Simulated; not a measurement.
# AlNH3 (quartet): the correlation ladder at distance Al1–H4 along a hydrogen transfer = 2.082 Å, cc-pVTZ, part 2 of 2

Gaussian basis; cc-pVTZ, core rule «outside noble gas», up to 6 orbitals frozen.

**6. CCSDT(Q) on ROHF**

The input, in.yaml:

```yaml
crystal:
  periodic: [false, false, false]
  atoms:
    - {symbol: Al, position_ang: [-1.068260, 0.000000, 0.000000]}
    - {symbol: H, position_ang: [-1.861184, 1.373384, 0.000000]}
    - {symbol: H, position_ang: [-1.861184, -1.373384, 0.000000]}
    - {symbol: H, position_ang: [1.013740, 0.000000, 0.000000]}
    - {symbol: N, position_ang: [2.252740, 0.000000, 0.000000]}
basis:
  gaussian: {orbitals: cc-pVTZ}
magnetization: {spin_polarized: false, initial_magnetization: 3}
correlation: {method: ccsdt_q, electrons: outside_noble_gas}
```

Started as:

```bash
dft run in.yaml --threads 2 --pin off --events-out ev --progress --plain --max-ram 24576MiB --backend cuda --devices 0, --max-vram 18GiB
```

Log:

```text
Functional definition: HF
  name "HF"
  cite "Fock, Z. Phys. 61, 126 (1930) doi:10.1007/BF01340294"
  parent pbe
  exchange = exact_x
  correlation = 0
1305 factors; integrals over basis functions are off by at most 2.3e-7 eV
mean field evaluation 1: about -8107.3533 eV, gradient 1.1e1 eV
mean field evaluation 2: about -8107.3604 eV, gradient 1.1e1 eV
mean field evaluation 4: about -8108.3373 eV, gradient 1.8e0 eV
mean field evaluation 8: about -8108.3749 eV, gradient 1.9e-3 eV
mean field evaluation 16: about -8108.3664 eV, gradient 2.0e-1 eV
mean field evaluation 32: about -8100.4509 eV, gradient 8.6e-4 eV
mean field evaluation 64: about -8106.2351 eV, gradient 7.9e-2 eV
mean field -8108.37485443 eV, -297.9772798463 hartree, gradient 5.9e-6 eV, S^2 3.750000; 1 other end points of the search recorded, 0 dependent functions left out
mean field evaluation 96: about -8107.6726 eV, gradient 9.8e0 eV
determinant -8108.37485443 eV, -297.9772798463 hartree, with singles and doubles -8115.79924805 eV, -298.2501212795 hartree
determinant -8106.23521307 eV, -297.8986494769 hartree, with singles and doubles -8113.87381184 eV, -298.1793628040 hartree
6 core orbitals not correlated: weight in the atoms' cores, before any rotation towards them, 1.000 or more for the frozen orbitals, at most 0.000 for the correlated occupied ones
reference -8108.37485443 eV, -297.9772798463 hartree; 7, 4 occupied and 93, 96 virtual orbitals, 1305 factors
second order -6.05375226 eV of doubles, -0.19759830 eV of singles
cycle   1  -6.96445711 eV  change   -7.1e-1 eV  update   7.4e-2
cycle   2  -7.42335255 eV  change   -4.6e-1 eV  update   3.4e-2
cycle   3  -7.51728892 eV  change   -9.4e-2 eV  update   1.8e-2
cycle   4  -7.50066273 eV  change    1.7e-2 eV  update   7.7e-3
cycle   5  -7.50667763 eV  change   -6.0e-3 eV  update   4.3e-3
cycle   6  -7.50986822 eV  change   -3.2e-3 eV  update   1.5e-3
cycle   7  -7.50960055 eV  change    2.7e-4 eV  update   8.2e-4
cycle   8  -7.50926490 eV  change    3.4e-4 eV  update   3.3e-4
cycle   9  -7.50947556 eV  change   -2.1e-4 eV  update   1.8e-4
cycle  10  -7.50953926 eV  change   -6.4e-5 eV  update   8.2e-5
cycle  11  -7.50950856 eV  change    3.1e-5 eV  update   4.5e-5
cycle  12  -7.50951724 eV  change   -8.7e-6 eV  update   2.9e-5
cycle  13  -7.50950957 eV  change    7.7e-6 eV  update   1.4e-5
cycle  14  -7.50951586 eV  change   -6.3e-6 eV  update   8.6e-6
cycle  15  -7.50952230 eV  change   -6.4e-6 eV  update   4.2e-6
cycle  16  -7.50952433 eV  change   -2.0e-6 eV  update   2.1e-6
cycle  17  -7.50952473 eV  change   -4.1e-7 eV  update   1.3e-6
perturbative correction -0.00742552 eV, -0.0002728827 hartree
Total energy: -8115.89180468 eV, -298.2535226729 hartree
```

Wall time 35 s (1 × H100 (card shared with other runs) with 2 threads of AMD EPYC 7R13, shared host); peak host memory 1.1 GiB.

From the report: correlation -7.5170 eV; T1 0.026; largest double amplitude 0.03.

**7. CCSDT(Q) on UHF**

Changes to in.yaml since step 6:

```diff
@@ -10,3 +10,3 @@
   gaussian: {orbitals: cc-pVTZ}
-magnetization: {spin_polarized: false, initial_magnetization: 3}
+magnetization: {spin_polarized: true, initial_magnetization: 3}
 correlation: {method: ccsdt_q, electrons: outside_noble_gas}
```

Launched as before.

Log:

```text
Functional definition: HF
  name "HF"
  cite "Fock, Z. Phys. 61, 126 (1930) doi:10.1007/BF01340294"
  parent pbe
  exchange = exact_x
  correlation = 0
1305 factors; integrals over basis functions are off by at most 2.3e-7 eV
mean field evaluation 1: about -8107.6726 eV, gradient 9.8e0 eV
mean field evaluation 2: about -8107.6796 eV, gradient 9.8e0 eV
mean field evaluation 4: about -8108.7716 eV, gradient 1.4e0 eV
mean field evaluation 8: about -8108.8030 eV, gradient 3.1e-3 eV
mean field evaluation 16: about -8108.7938 eV, gradient 2.3e-1 eV
mean field evaluation 32: about -8106.6366 eV, gradient 1.6e-3 eV
mean field -8108.80302780 eV, -297.9930149277 hartree, gradient 7.8e-6 eV, S^2 3.810567; 1 other end points of the search recorded, 0 dependent functions left out
determinant -8108.80302780 eV, -297.9930149277 hartree, with singles and doubles -8115.79120494 eV, -298.2498257008 hartree
determinant -8106.63661202 eV, -297.9134006159 hartree, with singles and doubles -8113.85024893 eV, -298.1784968831 hartree
6 core orbitals not correlated: weight in the atoms' cores, before any rotation towards them, 1.000 or more for the frozen orbitals, at most 0.000 for the correlated occupied ones
reference -8108.80302780 eV, -297.9930149277 hartree; 7, 4 occupied and 93, 96 virtual orbitals, 1305 factors
second order -5.75224854 eV of doubles, -0.00000000 eV of singles
cycle   1  -6.49691687 eV  change   -7.4e-1 eV  update   7.6e-2
cycle   2  -7.00539983 eV  change   -5.1e-1 eV  update   3.6e-2
cycle   3  -7.08437555 eV  change   -7.9e-2 eV  update   1.8e-2
cycle   4  -7.07544545 eV  change    8.9e-3 eV  update   7.9e-3
cycle   5  -7.08167489 eV  change   -6.2e-3 eV  update   3.8e-3
cycle   6  -7.08530640 eV  change   -3.6e-3 eV  update   1.9e-3
cycle   7  -7.08495119 eV  change    3.6e-4 eV  update   1.1e-3
cycle   8  -7.08463496 eV  change    3.2e-4 eV  update   4.9e-4
cycle   9  -7.08497961 eV  change   -3.4e-4 eV  update   2.7e-4
cycle  10  -7.08497058 eV  change    9.0e-6 eV  update   1.3e-4
cycle  11  -7.08496043 eV  change    1.0e-5 eV  update   6.3e-5
cycle  12  -7.08497425 eV  change   -1.4e-5 eV  update   3.5e-5
cycle  13  -7.08497053 eV  change    3.7e-6 eV  update   1.6e-5
cycle  14  -7.08498182 eV  change   -1.1e-5 eV  update   9.9e-6
cycle  15  -7.08499029 eV  change   -8.5e-6 eV  update   6.3e-6
cycle  16  -7.08499356 eV  change   -3.3e-6 eV  update   3.3e-6
cycle  17  -7.08499453 eV  change   -9.7e-7 eV  update   2.0e-6
cycle  18  -7.08499421 eV  change    3.2e-7 eV  update   1.3e-6
perturbative correction -0.00715388 eV, -0.0002629003 hartree
Total energy: -8115.89517589 eV, -298.2536465628 hartree
```

Wall time 28 s (1 × H100 (card shared with other runs) with 2 threads of AMD EPYC 7R13, shared host); peak host memory 1.1 GiB.

From the report: ⟨S²⟩ of the determinant 3.811 (pure quartet: 3.75); correlation -7.0921 eV; T1 0.020; largest double amplitude 0.03.

**8. CASSCF and NEVPT2, 5 electrons in 5 orbitals**

Changes to in.yaml since step 7:

```diff
@@ -10,3 +10,3 @@
   gaussian: {orbitals: cc-pVTZ}
-magnetization: {spin_polarized: true, initial_magnetization: 3}
-correlation: {method: ccsdt_q, electrons: outside_noble_gas}
+magnetization: {spin_polarized: false, initial_magnetization: 3}
+correlation: {method: sc_nevpt2, electrons: outside_noble_gas, active_space: {window: {electrons: 5, orbitals: 5}}}
```

Launched as before.

Log:

```text
Functional definition: HF
  name "HF"
  cite "Fock, Z. Phys. 61, 126 (1930) doi:10.1007/BF01340294"
  parent pbe
  exchange = exact_x
  correlation = 0
624 factors; integrals over basis functions are off by at most 1.9e-3 eV
mean field evaluation 1: about -8107.3533 eV, gradient 1.1e1 eV
mean field evaluation 2: about -8107.3605 eV, gradient 1.1e1 eV
mean field evaluation 4: about -8108.3372 eV, gradient 1.8e0 eV
mean field evaluation 8: about -8108.3748 eV, gradient 1.9e-3 eV
mean field -8108.37484670 eV, -297.9772795625 hartree, gradient 5.5e-6 eV, S^2 3.750000; 0 other end points of the search recorded, 0 dependent functions left out
reference -8108.37484670 eV, -297.9772795625 hartree; 13, 10 occupied and 93, 96 virtual orbitals, 624 factors
state -8109.27425955 eV, -298.0103323750 hartree
state -8109.27425955 eV, -298.0103323750 hartree; corrected -8114.64556719 eV, -298.2077242900 hartree
Total energy: -8114.64556719 eV, -298.2077242900 hartree
```

Wall time 10 s (1 × H100 (card shared with other runs) with 2 threads of AMD EPYC 7R13, shared host); peak host memory 0.78 GiB.

From the report: 11 determinants; active occupations 1.95, 1.00, 1.00, 1.00, 0.05.

**9. All levels against the top one**

The yardstick is UCCSDT(Q), where the cluster series has nearly closed. Rows without a time come out of other runs: HF, MP2 and CCSD of CCSD(T), CCSDT of CCSDT(Q), CASSCF and MRCISD of the multireference runs. The times of RCCSD(T), UCCSD(T) include forces.

Differences are taken before rounding.

| method | energy from the lowest RHF (kcal/mol) | from UCCSDT(Q) (kcal/mol) | time |
| --- | --- | --- | --- |
| RHF | 0.00 | +173.42 |  |
| UHF | -9.87 | +163.55 |  |
| RMP2 | -144.16 | +29.26 |  |
| UMP2 | -142.52 | +30.90 |  |
| RCCSD | -167.95 | +5.47 |  |
| UCCSD | -168.24 | +5.18 |  |
| RCCSD(T) | -172.49 | +0.93 | 6.5 s |
| UCCSD(T) | -172.51 | +0.91 | 10 s |
| BCCD(T) | -172.47 | +0.96 | 8 s |
| RCCSDT | -173.17 | +0.25 |  |
| UCCSDT | -173.26 | +0.16 |  |
| RCCSDT(Q) | -173.35 | +0.08 | 35 s |
| UCCSDT(Q) | -173.42 | 0 | 28 s |
| CASSCF pair | -20.74 | +152.68 |  |
| NEVPT2 pair | -144.61 | +28.82 | 10 s |

Among the levels timed on like hardware and quicker than the yardstick, those that no quicker one beats, quickest first: RCCSD(T) (6.5 s, +0.93 kcal/mol); UCCSD(T) (10 s, +0.91 kcal/mol).

**10. Outcome**

The summary covers parts 1 to 2.

| quantity | value |
| --- | --- |
| UCCSDT(Q) below the RHF energy | -7.5203 eV |
| RMP2 from UCCSDT(Q) | +29.26 kcal/mol |
| UMP2 from UCCSDT(Q) | +30.90 kcal/mol |
| RCCSD from UCCSDT(Q) | +5.47 kcal/mol |
| RCCSD(T) from UCCSDT(Q) | +0.93 kcal/mol |
| UCCSD(T) from UCCSDT(Q) | +0.91 kcal/mol |
| RCCSDT(Q) from UCCSDT(Q) | +0.08 kcal/mol |
| NEVPT2 pair from UCCSDT(Q) | +28.82 kcal/mol |
| levels within 1 kcal/mol (43 meV) | RCCSD(T), UCCSD(T), BCCD(T), RCCSDT, UCCSDT, RCCSDT(Q) |
| T1 diagnostic | 0.025 |

**Reading.** RCCSD(T) misses by +0.93 kcal/mol, 0.5 % of the correlation energy. These misses are within one basis, not against nature; the frozen cores of restricted and unrestricted runs differ, which can shift their rows.

For cost: UCCSD(T) gets within 0.91 kcal/mol in 10 s, where UCCSDT(Q) took 28 s; the quickest level in the cost chart, RCCSD(T), takes 6.5 s and misses by 0.93 kcal/mol.
